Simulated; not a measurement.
For 2H WS₂, RPBE (PAW) gives:

- lattice constant a: 3.211 Å
- lattice parameter c: 16.442 Å
- cohesive energy: 5.19 eV/atom

### Question
What does r²SCAN+rVV10 (plane waves, PAW) give for the same quantities?

### Answer

- lattice constant a: 3.170 Å (drops by 1.3 %)
- lattice parameter c: 12.494 Å (shrinks by 24 %)
- cohesive energy: 5.77 eV/atom (rises by 0.58 eV/atom)

For comparison: lattice constant a 3.153 Å (measured, 300 K, not corrected to a static lattice; as tabulated in arXiv:1605.07067); lattice parameter c 12.323 Å (measured, 300 K, not corrected to a static lattice; as tabulated in arXiv:1605.07067).

Changes are worked out from the printed values.

Unless a cell is named, each level is at its own relaxed cell (RPBE 24.46, r²SCAN+rVV10 18.12 Å³/atom).

Levels without +SOC leave out spin–orbit coupling, which shifts energies and cells of such heavy elements.

The crystal itself was run without spin with RPBE, r²SCAN+rVV10; a magnetic state was not tried in these runs. The free W atom behind the cohesive energies has a moment of 4 μB with RPBE (quintet, as in the real atom's ground state) but 6 μB with r²SCAN+rVV10 (septet), so the change in cohesive energy also contains this change of atomic state.

Caveats: for a layered or molecular solid the relaxed cell lies over 5 % above the published volume, where the minimum can be shallow (RPBE); the cell comes from a level without a dispersion term, which matters for the spacing of layers, chains or molecules (RPBE). The program's density-functional and Hartree–Fock values are scalar-relativistic unless marked +SOC, with PAW data made under PBE.
